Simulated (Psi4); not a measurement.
**CO (SMILES [C-]#[O+]): wB97X/aug-cc-pVTZ**

Aim: the energy change on altering one bond length of CO at wB97X/aug-cc-pVTZ, from 2 runs. 

The calculation is run with Psi4 1.11.

2 further runs of the same task are left out: 2 set aside as unsound or not needed.

**Measured values to compare with.**

From NIST CCCBDB, for the gas: dipole moment 0.11 D.

The runs below are set against these values where they give the same quantity.

**1. The system as given**

CO has 2 atoms, charge 0, and is taken as a singlet. SMILES: `[C-]#[O+]`. The shape is that of a PBE0-D4/def2-TZVP optimisation.

Bond lengths: C1–O2 1.123 Å.

**2. The energy at wB97X/aug-cc-pVTZ**

job.py

```python
import psi4

psi4.set_memory('1600 MB')
psi4.set_num_threads(1)
psi4.set_output_file('output.dat', False)

mol = psi4.geometry("""
0 1
C      0.90687957    -0.29309652     0.46714030
O     -0.90687957     0.29309652    -0.46714030
units bohr
symmetry c1
""")

options = {'basis': 'aug-cc-pVTZ', 'puream': True, 'e_convergence': 1e-09, 'd_convergence': 1e-08, 'scf_type': 'pk', 'dft_radial_points': 99, 'dft_spherical_points': 590}
psi4.set_options(options)

result = psi4.energy("wb97x")
print('E =', round(result, 9))
for k, v in sorted(psi4.core.scalar_variables().items()):
    print(f'{k:45s} {v:18.10f}')
```

Started as:

```bash
$ python job.py
```

output.dat:

```text
[...]
  Running in c1 symmetry.
[...]
  Nuclear repulsion =   22.611783245024760
[...]
  Multiplicity = 1
[...]
  Nalpha       = 7
  Nbeta        = 7
[...]
    Number of basis functions: 92
[...]
   @RKS iter   1:  -113.28809755162720   -7.05678e-01   3.89878e-03 DIIS/ADIIS
[...]
   @RKS iter   9:  -113.32751661789231   -2.74269e-11   4.57279e-09 DIIS
[...]
    Orbital Energies [Eh]
    ---------------------
    Doubly Occupied:
       1A    -19.307290     2A    -10.377333     3A     -1.297065
       4A     -0.696027     5A     -0.593062     6A     -0.593062
       7A     -0.492626
[...]
  @RKS Final Energy:  -113.32751661789231
   => Energetics <=
    Nuclear Repulsion Energy =             22.6117832450247604
    One-Electron Energy =                -198.5213911641721154
    Two-Electron Energy =                  72.4791677476058993
    DFT Exchange-Correlation Energy =      -9.8970764463508445
    Empirical Dispersion Energy =           0.0000000000000000
    VV10 Nonlocal Energy =                  0.0000000000000000
    Total Energy =                       -113.3275166178923143
[...]
 Multipole Moments:
 ------------------------------------------------------------------------------------
     Multipole            Electronic (a.u.)      Nuclear  (a.u.)        Total (a.u.)
 ------------------------------------------------------------------------------------
 L = 1.  Multiply by 2.5417464519 to convert [e a0] to [Debye]
 Dipole X            :         -0.0000000            0.0000000           -0.0000000
 Dipole Y            :          0.0000000            0.0000000            0.0000000
 Dipole Z            :         -0.0392233           -0.0023137           -0.0415370
 Magnitude           :                                                    0.0415370
[...]
```

On the terminal:

```text
E = -113.327516618
CURRENT ENERGY                                   -113.3275166179
CURRENT REFERENCE ENERGY                         -113.3275166179
DD SOLVATION ENERGY                                 0.0000000000
DFT FUNCTIONAL TOTAL ENERGY                      -113.3275166179
DFT TOTAL ENERGY                                 -113.3275166179
DFT VV10 ENERGY                                     0.0000000000
DFT XC ENERGY                                      -9.8970764464
GRID ELECTRONS ALPHA                                6.9999999961
GRID ELECTRONS BETA                                 6.9999999961
GRID ELECTRONS TOTAL                               13.9999999922
NUCLEAR REPULSION ENERGY                           22.6117832450
ONE-ELECTRON ENERGY                              -198.5213911642
PCM POLARIZATION ENERGY                             0.0000000000
PE ENERGY                                           0.0000000000
SCF ITERATION ENERGY                             -113.3275166179
SCF ITERATIONS                                      9.0000000000
SCF TOTAL ENERGY                                 -113.3275166179
TWO-ELECTRON ENERGY                                72.4791677476
XC GRID RADIAL POINTS                              99.0000000000
XC GRID SPHERICAL POINTS                          590.0000000000
XC GRID TOTAL POINTS                           115259.0000000000
```

It took 9.9 s on 1 thread of Intel Xeon Platinum 8259CL at 2.50GHz (Skylake/Cascade Lake), shared host; peak memory 0.73 GiB.

**3. The distorted shape: energy and gradient at wB97X/aug-cc-pVTZ**

job.in

```
memory 1.6 GB

molecule {
  0 1
  C      1.247744    -0.403261     0.642722
  O     -0.479900     0.155100    -0.247200
  symmetry c1
}

set basis aug-cc-pVTZ
set puream true
set e_convergence 1e-09
set d_convergence 1e-08
set scf_type pk
set dft_radial_points 99
set dft_spherical_points 590

e_tot, wfn = gradient("wb97x", return_wfn=True)
```

Started as:

```bash
$ psi4 job.in job.out -n 1
```

job.out:

```text
[...]
  Running in c1 symmetry.
[...]
  Nuclear repulsion =   12.562073412143780
[...]
  Multiplicity = 1
[...]
  Nalpha       = 7
  Nbeta        = 7
[...]
    Number of basis functions: 92
[...]
   @RKS iter   1:  -112.33231748628474   -5.90498e-01   1.12487e-02 ADIIS/DIIS
[...]
   @RKS iter  14:  -112.93199119312855   -1.34719e-11   8.88232e-09 DIIS
[...]
    Orbital Energies [Eh]
    ---------------------
    Doubly Occupied:
       1A    -19.275550     2A    -10.560430     3A     -1.022268
       4A     -0.749302     5A     -0.447281     6A     -0.413739
       7A     -0.413739
[...]
  @RKS Final Energy:  -112.93199119312855
   => Energetics <=
    Nuclear Repulsion Energy =             12.5620734121437803
    One-Electron Energy =                -178.7757404724613650
    Two-Electron Energy =                  62.8563904274246710
    DFT Exchange-Correlation Energy =      -9.5747145602356287
    Empirical Dispersion Energy =           0.0000000000000000
    VV10 Nonlocal Energy =                  0.0000000000000000
    Total Energy =                       -112.9319911931285532
[...]
 Multipole Moments:
 ------------------------------------------------------------------------------------
     Multipole            Electronic (a.u.)      Nuclear  (a.u.)        Total (a.u.)
 ------------------------------------------------------------------------------------
 L = 1.  Multiply by 2.5417464519 to convert [e a0] to [Debye]
 Dipole X            :         -0.0000000           -0.0000000           -0.0000000
 Dipole Y            :         -0.0000000            0.0000000           -0.0000000
 Dipole Z            :          1.2327897           -0.0041646            1.2286251
 Magnitude           :                                                    1.2286251
[...]
  -Total Gradient:
     Atom            X                  Y                   Z
    ------   -----------------  -----------------  -----------------
       1       -0.000000000000    -0.000000000000     0.190999048237
       2        0.000000000000    -0.000000000000    -0.190989136543
[...]
```

Wall time 24 s (1 thread of Intel Xeon Platinum 8259CL at 2.50GHz (Skylake/Cascade Lake), shared host); peak memory 0.72 GiB.

**4. Summary of results**

At wB97X/aug-cc-pVTZ:

```
                                                         quantity          value
                                        first shape: total energy  -113.32752 Eh
                                       first shape: dipole moment         0.11 D
                                         first shape: HOMO energy      -13.41 eV
                                         first shape: LUMO energy        1.52 eV
                                       first shape: HOMO–LUMO gap       14.93 eV
                                    distorted shape: total energy  -112.93199 Eh
                                   distorted shape: dipole moment         3.12 D
                                     distorted shape: HOMO energy      -11.26 eV
                                     distorted shape: LUMO energy       -3.19 eV
                                   distorted shape: HOMO–LUMO gap        8.07 eV
                        distorted shape: largest force on an atom     9.822 eV/Å
energy change with the C1–O2 bond stretched from 1.123 to 2.022 Å      10.763 eV
```

In words: With the C1–O2 bond stretched from 1.123 to 2.022 Å the energy rises by 10.76 eV (248 kcal/mol). The first shape isn't relaxed at this level, so the change isn't measured from a minimum. A restricted reference can't describe the breaking bond well at this length. The measured dipole moment is 0.11 D (NIST CCCBDB); the computed value is within 0.01 D.
